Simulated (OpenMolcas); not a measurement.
# OH (SMILES [OH]) at 3 levels

Aim: a comparison of 3 runs (UB3LYP/6-31G, UPBE0/6-31G, ROCCSD(T)/6-31G) of OH. 

The calculation is run with OpenMolcas 26.06.

**What is known from experiment.**

The best established values for the free radical concern the A ²Σ⁺–X ²Π transition. Comb-referenced laser-induced fluorescence on a cold molecular beam puts the v = 0 origin of A at 971954529.2 MHz for ¹⁶OH and at 973940524.8 MHz for ¹⁶OD, the latter with errors of 0.021 and 0.062 MHz [1]. These are origins of an effective Hamiltonian written in N². The stretch is softer in A than in X, so zero-point energy lowers the origin by roughly 280 cm⁻¹ in OH and 200 cm⁻¹ in OD relative to the difference between the potential minima.

For OD, a fit to earlier term values gives 32528.873 cm⁻¹, counted from the lowest X level [2]. This is about 42 cm⁻¹ above the beam value because the zero of energy differs.

The rotational constants of A (v = 0) are 508601.5809 ± 0.0053 MHz for OH and 271124.841 ± 0.013 MHz for OD [1]. For X (v = 0), a global fit from earlier work gives 555661.4693 and 296158.6891 MHz [1], while another set based on earlier data has 18.5504 and 9.8831 cm⁻¹ [2]. The two OH values differ by about 0.016 cm⁻¹, probably through the form of the Hamiltonian. The spin-orbit constant of X in OH, also from earlier data, is −139.0746 cm⁻¹ [2].

Hyperfine constants of A (v = 0) come from fits that join the beam lines to earlier splittings. For the proton, b_F is 772.077 ± 0.026 MHz and c is 161.732 ± 0.068 MHz; for the deuteron they are 118.468 ± 0.020 and 24.863 ± 0.056 MHz, with eQq₀ = 0.277 ± 0.026 MHz [1]. The ratios of H to D, near 6.5, are those expected from the nuclear moments.

The D ²Σ⁻ state was measured by vacuum-ultraviolet Fourier-transform absorption in discharges through water vapour and helium. Counted from the lowest X level, its v = 0 and v = 1 origins are 81798.3457 ± 0.0084 and 84361.745 ± 0.033 cm⁻¹ in OH, and 81904.8700 ± 0.0092 and 83813.5024 ± 0.0059 cm⁻¹ in OD [2]. The vibrational intervals are thus 2563.40 and 1908.63 cm⁻¹. In OD, B is 8.22893 ± 0.00045 cm⁻¹ for v = 0 and 8.0568 ± 0.0059 cm⁻¹ for v = 1 [2].

Matrix values are less direct. The OH stretch lies at 3548.5 cm⁻¹ in irradiated, carbon-doped solid argon at 10 K [4]. A harmonic frequency for the free radical should be roughly 190 cm⁻¹ higher, mostly through anharmonicity, with some 20 cm⁻¹ due to the matrix. In solid neon at 7 K, OH from photolysed trace water shows sharp lines at 308 and 283 nm [3], which match the 0–0 and 1–0 bands of A–X.

The most doubtful value for structural comparison is B = 15.201 ± 0.014 cm⁻¹ for D (v = 0) in OH, a locally perturbed level fitted with higher-order terms [2]. It is about two per cent below what mass scaling from OD gives.

Sources

[1] "Precision spectra of $A\, ^2\Sigma^+,v'=0 \leftarrow X\, ^2\Pi_{3/2},v''=0,J''=3/2$ transitions in $^{16}$OH and $^{16}$OD" (2018, arXiv:1805.10194)
[2] "High-resolution one-photon absorption spectroscopy of the $D\,{}^2\Sigma^- \leftarrow X\,{}^2\Pi$ system of radical OH and OD" (2017, arXiv:1709.02509)
[3] "Can neutral and ionized PAHs be carriers of the UV extinction bump and the diffuse interstellar bands?" (2011, arXiv:1108.2972)
[4] "Laboratory experiments on the low temperature formation of carbonaceous grains in the ISM" (2017, arXiv:1710.08445)

This is context; the session makes no direct comparison.

### 1 The system as given

OH has 2 atoms, charge 0, and is taken as a doublet. SMILES: `[OH]`. The O1–H2 distance was set to 1.703 Å, away from the relaxed value.

### 2 A single-point energy at UB3LYP/6-31G (run 1)

Input file run.input:

```
* HO Kohn-Sham DFT
>>> EXPORT MOLCAS_PRINT=2

&GATEWAY
  BasLib
  $CurrDir
  Coord
  2
  angstrom
  O        1.039722      -0.332882       0.536386
  H       -0.415880       0.133150      -0.214550
  Basis
  6-31G
  Group
  NoSym

&SEWARD
  GridInput
  Grid=UltraFine
  End of Grid

&SCF
  UHF
  Spin
  2
  KSDFT
  B3LYP
  Thresholds
  1e-10 1e-07 1e-07 1e-05
  PrOrbitals
  1 1
```

The basis set 6-31G is read from a file made from the Basis Set Exchange's data (not shown).

Command:

```bash
$ export MOLCAS_MEM=1860
$ pymolcas run.input > run.log
```

Output:

```text
--- Start Module: gateway ---
[...]
--- Stop Module: gateway /rc=_RC_ALL_IS_WELL_ ---
--- Start Module: seward ---
[...]
      Basis functions           11
--- Stop Module: seward /rc=_RC_ALL_IS_WELL_ ---
--- Start Module: scf ---
[...]
       Convergence after  16 Iterations
[...]
::    Total KS-DFT energy                             -75.6040766548
[...]
      Total spin, S                                     0.6396169673
[...]
      Total electronic charge=    9.000000
      Total            charge=   -0.000000
[...]
      Dipole Moment (debye):
      Origin of the operator (angstrom)=    0.9534   -0.3053    0.4919
                   X= -1.2678E+00               Y=  4.0590E-01               Z= -6.5404E-01           Total=  1.4832E+00
      Quadrupole Moment (debye*angstrom):
[...]
--- Stop Module: scf /rc=_RC_ALL_IS_WELL_ ---
[...]
```

It took 3.6 s on 1 thread of Arm Neoverse V2, shared host; peak memory 0.37 GiB.

### 3 A single-point energy at UPBE0/6-31G (run 2)

Input file run.inp:

```
&GATEWAY
 BasLib=$CurrDir
 Coord
 2
 angstrom
 O        1.039722      -0.332882       0.536386
 H       -0.415880       0.133150      -0.214550
 Basis=6-31G
 Group=NoSym

&SEWARD
 GridInput
 Grid=UltraFine
 End of Grid

&SCF
 UHF
 Spin=2
 KSDFT=PBE0
 Thresholds=1e-10 1e-07 1e-07 1e-05
 PrOrbitals=1 1
```

The basis set 6-31G is read from a file made from the Basis Set Exchange's data (not shown).

Command:

```bash
$ export MOLCAS_MEM=1860
$ pymolcas run.inp > run.log
```

Output:

```text
--- Start Module: gateway ---
[...]
--- Stop Module: gateway /rc=_RC_ALL_IS_WELL_ ---
--- Start Module: seward ---
[...]
      Basis functions           11
--- Stop Module: seward /rc=_RC_ALL_IS_WELL_ ---
--- Start Module: scf ---
[...]
       Convergence after  25 Iterations
[...]
::    Total KS-DFT energy                             -75.5198480156
[...]
      Total spin, S                                     0.6766732442
[...]
      Total electronic charge=    9.000000
      Total            charge=   -0.000000
[...]
      Dipole Moment (debye):
      Origin of the operator (angstrom)=    0.9534   -0.3053    0.4919
                   X= -1.2304E+00               Y=  3.9392E-01               Z= -6.3475E-01           Total=  1.4394E+00
      Quadrupole Moment (debye*angstrom):
[...]
--- Stop Module: scf /rc=_RC_ALL_IS_WELL_ ---
[...]
```

Wall time 4.2 s (1 thread of Arm Neoverse V2, shared host); peak memory 0.37 GiB.

### 4 A single-point energy at ROCCSD(T)/6-31G (run 3)

Input file run.input:

```
* HO CCSD(T)
&GATEWAY
BasLib
$CurrDir
Coord
2
angstrom
O        1.039722      -0.332882       0.536386
H       -0.415880       0.133150      -0.214550
Basis
6-31G
Group
NoSym
&SEWARD
&SCF
UHF
Spin
2
Thresholds
1e-10 1e-07 1e-07 1e-05
PrOrbitals
1 1
&RASSCF
FileOrb
$Project.UnaOrb
Spin
2
Nactel
1 0 0
Inactive
4
Ras2
1
OutOrbitals
Canonical
OrbListing
Nothing
&MOTRA
JobIph
Frozen
1
&CCSDT
CCT
Triples
3
Iterations
80
Accuracy
1e-08
Extrapolation
5 4
```

The basis set 6-31G is read from a file made from the Basis Set Exchange's data (not shown).

Command:

```bash
$ export MOLCAS_MEM=1860
$ pymolcas run.input > run.log
```

Output:

```text
--- Start Module: gateway ---
[...]
--- Stop Module: gateway /rc=_RC_ALL_IS_WELL_ ---
[...]
      Basis functions           11
[...]
       Convergence after  23 Iterations
[...]
::    Total SCF energy                                -75.2473575871
[...]
      Total spin, S                                     0.8064670247
[...]
      Number of active orbitals                  1
[...]
      Spin quantum number                      0.5
[...]
      Active orbitals                            1
[...]
      Number of CSFs                             1
[...]
      Number of root(s) required                 1
[...]
      Convergence after  9 iterations
[...]
      printout of CI-coefficients larger than  0.05 for root  1
      energy=     -75.217112
      conf/sym  1     Coeff  Weight
             1  u   1.00000 1.00000
      Natural orbitals and occupation numbers for root  1
      sym 1:   1.000000
      ************************************************************************************************************************
      *                                                    Final results                                                     *
[...]
::    RASSCF root number  1 Total energy:    -75.21711162
[...]
      Total electronic charge=    9.000000
      Total            charge=   -0.000000
[...]
      Dipole Moment (debye):
      Origin of the operator (angstrom)=    0.9534   -0.3053    0.4919
                   X= -1.7760E+00               Y=  5.6860E-01               Z= -9.1621E-01           Total=  2.0777E+00
      Quadrupole Moment (debye*angstrom):
[...]
--- Start Module: motra ---
[...]
      *** WARNING: Default frozen orbitals is overwritten by user input.
      *** Default values:   1
[...]
--- Stop Module: motra /rc=_RC_ALL_IS_WELL_ ---
--- Start Module: ccsdt ---
[...]
      Convergence after                    29  Iterations
      Total energy (diff) :     -75.36890857      -0.00000000
[...]
 METHOD                       : CCSD+T(CCSD)+<T3(1)WT1>+<T3(1)UT2> = CCSD(T)
[...]
       CCSD     =       -75.3689085654525
[...]
--- Stop Module: ccsdt /rc=_RC_ALL_IS_WELL_ ---
[...]
```

It took 2.8 s on 1 thread of Arm Neoverse V2, shared host; peak memory 0.37 GiB.

### 5 The series

| run | level | integration grid | frozen core orbitals | cc max iter | energy (Eh) | dipole moment (D) | HOMO energy (eV) | LUMO energy (eV) | wall time |
| --- | --- | --- | --- | --- | --- | --- | --- | --- | --- |
| 1 | UB3LYP/6-31G | UltraFine | – | – | -75.604077 | 1.48 | -7.93 | -3.90 | 3.6 s |
| 2 | UPBE0/6-31G | UltraFine | – | – | -75.519848 | 1.44 | -8.26 | -3.25 | 4.2 s |
| 3 | ROCCSD(T)/6-31G | – | 1 | 80 | -75.372186 | – | – | – | 2.8 s |

### 6 Outcome

```
             quantity         value
  run 3: total energy  -75.37219 Eh
run 3: (T) correction     -3.28 mEh
```

**Reading.** Totals of different functionals can't be ranked against each other. Spin contamination of the reference: run 2 ⟨S²⟩ = 1.13, run 1 ⟨S²⟩ = 1.05. All runs together took 11 s, the longest 4.2 s.
